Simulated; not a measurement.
# CHSi₂ (quartet): one geometry, many settings, part 2 of 2

Gaussian basis; the settings change from run to run. The steps go on from the part before.

## (5) CCSD on ROHF/STO-3G

Input file in.yaml:

```yaml
crystal:
  periodic: [false, false, false]
  atoms:
    - {symbol: C, position_ang: [0.000000, 0.000000, 1.134195]}
    - {symbol: Si, position_ang: [0.000000, 0.000000, -0.550583]}
    - {symbol: Si, position_ang: [0.000000, 0.000000, -2.792583]}
    - {symbol: H, position_ang: [0.000000, 0.000000, 2.208970]}
basis:
  gaussian: {orbitals: STO-3G}
magnetization: {spin_polarized: false, initial_magnetization: 3}
correlation: {method: ccsd, electrons: outside_noble_gas}
```

Launch:

```console
dft run in.yaml --threads 1 --pin off --events-out ev --progress --plain --max-ram 2393MiB
```

Output:

```text
Functional definition: HF
  name "HF"
  cite "Fock, Z. Phys. 61, 126 (1930) doi:10.1007/BF01340294"
  parent pbe
  exchange = exact_x
  correlation = 0
266 factors; integrals over basis functions are off by at most 2.4e-5 eV
mean field evaluation 1: about -16567.0765 eV, gradient 1.4e1 eV
mean field evaluation 2: about -16567.0960 eV, gradient 1.4e1 eV
mean field evaluation 4: about -16568.0172 eV, gradient 3.4e0 eV
mean field evaluation 8: about -16568.1581 eV, gradient 7.5e-2 eV
mean field evaluation 16: about -16568.1149 eV, gradient 1.4e0 eV
mean field evaluation 32: about -16568.1575 eV, gradient 2.6e-5 eV
mean field evaluation 64: about -16566.5065 eV, gradient 3.3e-1 eV
mean field evaluation 96: about -16564.2297 eV, gradient 9.0e-2 eV
mean field evaluation 128: about -16563.8861 eV, gradient 1.2e0 eV
mean field evaluation 160: about -16564.8994 eV, gradient 1.3e-1 eV
mean field evaluation 192: about -16564.8748 eV, gradient 3.1e-1 eV
mean field evaluation 224: about -16564.9401 eV, gradient 4.7e-1 eV
mean field evaluation 256: about -16567.6704 eV, gradient 1.5e-4 eV
mean field -16568.15747355 eV, -608.8685568523 hartree, gradient 9.8e-6 eV, S^2 3.750000; 8 other end points of the search recorded, 0 dependent functions left out
mean field evaluation 288: about -16569.0369 eV, gradient 2.4e0 eV
determinant -16568.15747355 eV, -608.8685568523 hartree, with singles and doubles -16572.48091100 eV, -609.0274402483 hartree
determinant -16567.67055747 eV, -608.8506630165 hartree, with singles and doubles -16572.44378037 eV, -609.0260757228 hartree
determinant -16567.67040745 eV, -608.8506575034 hartree, with singles and doubles -16572.45030287 eV, -609.0263154202 hartree
determinant -16566.51068551 eV, -608.8080385082 hartree, with singles and doubles -16572.18603816 eV, -609.0166038712 hartree
determinant -16565.96860421 eV, -608.7881173880 hartree, with singles and doubles -16570.06684960 eV, -608.9387251281 hartree
determinant -16564.93746690 eV, -608.7502237906 hartree, with singles and doubles -16569.35200932 eV, -608.9124552322 hartree
determinant -16568.15747355 eV, -608.8685568523 hartree, with singles and doubles -16572.49311161 eV, -609.0278886125 hartree
determinant -16567.67055747 eV, -608.8506630165 hartree, with singles and doubles -16572.46034505 eV, -609.0266844635 hartree
determinant -16567.67040745 eV, -608.8506575034 hartree, with singles and doubles -16572.45962445 eV, -609.0266579821 hartree
determinant -16566.51068551 eV, -608.8080385082 hartree, with singles and doubles -16572.19623828 eV, -609.0169787186 hartree
11 core orbitals not correlated: weight in the atoms' cores, before any rotation towards them, 0.999 or more for the frozen orbitals, at most 0.000 for the correlated occupied ones
reference -16568.15747355 eV, -608.8685568523 hartree; 8, 5 occupied and 5, 8 virtual orbitals, 266 factors
second order -3.23800609 eV of doubles, -0.07925300 eV of singles
cycle   1  -4.33563554 eV  change    2.5e-6 eV  update   4.0e-6
WARN: the results are in doubt because among natural orbitals full CI differs from the method by -0.090 eV
Total energy: -16572.49310909 eV, -609.0278885197 hartree
In doubt: among natural orbitals full CI differs from the method by -0.090 eV
```

Wall time 1.3 s (1 thread of Arm Neoverse V2, shared host).

From the report: correlation -4.3356 eV; T1 0.051; largest double amplitude 0.15. The program marks this result as in doubt; its last lines say why.

## (6) CISD/def2-SVPD

Changes to in.yaml since step 5:

```diff
@@ -8,4 +8,5 @@
 basis:
-  gaussian: {orbitals: STO-3G}
+  gaussian: {orbitals: def2-SVPD}
 magnetization: {spin_polarized: false, initial_magnetization: 3}
-correlation: {method: ccsd, electrons: outside_noble_gas}
+correlation: {active_space: {ras: {orbitals: [5, 3, 57], electrons: 13, max_holes: 2, max_particles: 2}, fixed_orbitals: true}}
+scf: {lower_state_search: full}
```

Same command.

Output:

```text
Functional definition: HF
  name "HF"
  cite "Fock, Z. Phys. 61, 126 (1930) doi:10.1007/BF01340294"
  parent pbe
  exchange = exact_x
  correlation = 0
743 factors; integrals over basis functions are off by at most 1.2e-3 eV
mean field evaluation 1: about -16757.7847 eV, gradient 1.8e1 eV
mean field evaluation 2: about -16757.7881 eV, gradient 1.8e1 eV
mean field evaluation 4: about -16759.2812 eV, gradient 4.0e0 eV
mean field evaluation 8: about -16759.3971 eV, gradient 3.2e-1 eV
mean field evaluation 16: about -16755.1866 eV, gradient 1.7e1 eV
mean field evaluation 32: about -16757.7912 eV, gradient 3.8e-1 eV
mean field evaluation 64: about -16754.0510 eV, gradient 2.0e1 eV
mean field evaluation 96: about -16672.5383 eV, gradient 1.2e2 eV
mean field evaluation 128: about -16703.5934 eV, gradient 1.0e2 eV
mean field evaluation 160: about -16759.4001 eV, gradient 2.8e-3 eV
mean field evaluation 192: about -16759.4001 eV, gradient 1.8e-3 eV
mean field -16759.40011438 eV, -615.8965942740 hartree, gradient 3.3e-6 eV, S^2 3.750000; 11 other end points of the search recorded, 0 dependent functions left out
reference -16759.40011438 eV, -615.8965942740 hartree; 19, 16 occupied and 57, 60 virtual orbitals, 743 factors
state -16766.76159779 eV, -616.1671237997 hartree
Total energy: -16766.76159779 eV, -616.1671237997 hartree
```

It took 47 s on 1 thread of Arm Neoverse V2, shared host.

From the report: 276,692 determinants.

## (7) CCSDT(Q)/B/STO-3G

Input file in.yaml:

```yaml
crystal:
  periodic: [false, false, false]
  atoms:
    - {symbol: C, position_ang: [0.000000, 0.000000, 1.134195]}
    - {symbol: Si, position_ang: [0.000000, 0.000000, -0.550583]}
    - {symbol: Si, position_ang: [0.000000, 0.000000, -2.792583]}
    - {symbol: H, position_ang: [0.000000, 0.000000, 2.208970]}
basis:
  gaussian: {orbitals: STO-3G}
magnetization: {spin_polarized: true, initial_magnetization: 3}
hamiltonian: {xc: {name: PBE}}
correlation: {method: ccsdt_q_b, electrons: all}
accuracy: high
```

The command is unchanged.

Output:

```text
Functional definition: PBE
  name "PBE"
  cite "Perdew, Burke & Ernzerhof, Phys. Rev. Lett. 77, 3865 (1996) doi:10.1103/PhysRevLett.77.3865"
  parent pbe
  parameter kappa = 0.804
  parameter beta = 0.06672455060314922
  exchange = pbe_x(kappa = kappa, mu = beta*pi^2/3)
  correlation = pbe_c(beta = beta)
416 factors; integrals over basis functions are off by at most 9.3e-9 eV
mean field evaluation 1: about -16590.8792 eV, gradient 1.9e1 eV
mean field evaluation 2: about -16590.8474 eV, gradient 1.9e1 eV
mean field evaluation 4: about -16591.0112 eV, gradient 1.7e1 eV
mean field evaluation 8: about -16593.9129 eV, gradient 1.9e-1 eV
mean field evaluation 16: about -16593.9125 eV, gradient 2.5e-5 eV
mean field evaluation 32: about -16592.5695 eV, gradient 2.2e-8 eV
mean field evaluation 64: about -16593.9115 eV, gradient 1.9e-1 eV
mean field -16593.91253155 eV, -609.8150377765 hartree, gradient 1.6e-8 eV, S^2 3.773083; 5 other end points of the search recorded, 0 dependent functions left out
reference -16567.75026125 eV, -608.8535920764 hartree; 19, 16 occupied and 5, 8 virtual orbitals, 416 factors
second order -3.85704341 eV of doubles, -0.57850818 eV of singles
cycle   1  -4.36108024 eV  change    7.7e-2 eV  update   1.3e-1
cycle   2  -4.74189839 eV  change   -3.8e-1 eV  update   7.6e-2
cycle   3  -5.03521046 eV  change   -2.9e-1 eV  update   3.3e-2
cycle   4  -5.04875173 eV  change   -1.4e-2 eV  update   1.8e-2
cycle   5  -5.06633909 eV  change   -1.8e-2 eV  update   1.5e-2
cycle   6  -5.09142828 eV  change   -2.5e-2 eV  update   8.9e-3
cycle   7  -5.09781616 eV  change   -6.4e-3 eV  update   5.7e-3
cycle   8  -5.09885819 eV  change   -1.0e-3 eV  update   3.3e-3
cycle   9  -5.10323993 eV  change   -4.4e-3 eV  update   2.3e-3
cycle  10  -5.10460108 eV  change   -1.4e-3 eV  update   1.5e-3
cycle  11  -5.10486693 eV  change   -2.7e-4 eV  update   9.4e-4
cycle  12  -5.10557246 eV  change   -7.1e-4 eV  update   4.8e-4
cycle  13  -5.10577710 eV  change   -2.0e-4 eV  update   2.6e-4
cycle  14  -5.10593025 eV  change   -1.5e-4 eV  update   1.3e-4
cycle  15  -5.10609465 eV  change   -1.6e-4 eV  update   7.1e-5
cycle  16  -5.10602563 eV  change    6.9e-5 eV  update   3.6e-5
cycle  17  -5.10603816 eV  change   -1.3e-5 eV  update   2.2e-5
cycle  18  -5.10603978 eV  change   -1.6e-6 eV  update   1.3e-5
cycle  19  -5.10603797 eV  change    1.8e-6 eV  update   7.8e-6
cycle  20  -5.10605021 eV  change   -1.2e-5 eV  update   4.5e-6
cycle  21  -5.10605591 eV  change   -5.7e-6 eV  update   2.7e-6
cycle  22  -5.10605768 eV  change   -1.8e-6 eV  update   1.6e-6
cycle  23  -5.10605889 eV  change   -1.2e-6 eV  update   8.0e-7
cycle  24  -5.10605919 eV  change   -3.0e-7 eV  update   4.3e-7
cycle  25  -5.10605940 eV  change   -2.1e-7 eV  update   2.4e-7
cycle  26  -5.10605976 eV  change   -3.6e-7 eV  update   1.5e-7
cycle  27  -5.10605974 eV  change    2.2e-8 eV  update   9.9e-8
cycle  28  -5.10605982 eV  change   -8.3e-8 eV  update   6.7e-8
cycle  29  -5.10605986 eV  change   -3.4e-8 eV  update   3.6e-8
cycle  30  -5.10605987 eV  change   -1.4e-8 eV  update   2.3e-8
cycle  31  -5.10605991 eV  change   -3.5e-8 eV  update   1.4e-8
cycle  32  -5.10605991 eV  change   -3.8e-9 eV  update   5.7e-9
cycle  33  -5.10605992 eV  change   -4.6e-9 eV  update   3.3e-9
cycle  34  -5.10605992 eV  change   -5.0e-9 eV  update   2.1e-9
cycle  35  -5.10605992 eV  change  -3.2e-10 eV  update   1.2e-9
perturbative correction -0.03331281 eV, -0.0012242233 hartree
Total energy: -16572.88963398 eV, -609.0424605408 hartree
```

Run time: 65 s. Hardware: 1 thread of Arm Neoverse V2, shared host; peak memory 1.5 GiB.

From the report: ⟨S²⟩ of the determinant 3.773 (pure quartet: 3.75); correlation -5.1394 eV; T1 0.017; largest double amplitude 0.14. The orbitals are Kohn-Sham ones, so correlation energy and T1 don't compare with those on Hartree-Fock orbitals.

## (8) All runs side by side

 † marks a result that the program doubts.

```csv
level,correlated,functions,energy (eV),time
BCCD(T)/cc-pVDZ (on PBE0 orbitals),outside noble gas,55,-16773.6328,7 s
BCCD on UHF/STO-3G (beside a point charge),valence,24,-16572.7122,1.6 s
"MRCISD+Q(5,4)/6-31G †",valence,37,-16767.6247,1.1 s
CCSD on ROHF/STO-3G †,outside noble gas,24,-16572.4931,1.3 s
CISD/def2-SVPD,valence,76,-16766.7616,47 s
CCSDT(Q)/B/STO-3G (on PBE orbitals),all,24,-16572.8896,65 s
```

## (9) Summary of results

What follows sums up all 2 parts.

| quantity | value |
| --- | --- |
| runs | 6 |
| quickest | MRCISD+Q(5,4)/6-31G †, 1.1 s |
| slowest | CCSDT(Q)/B/STO-3G (on PBE orbitals), 65 s |

**Reading.** Total energies in different bases, with other cores or another treatment of relativity can't be set against each other. CCSDT(Q)/B/STO-3G (on PBE orbitals) took 59 times as long as MRCISD+Q(5,4)/6-31G †; the jobs differ in more than the method.
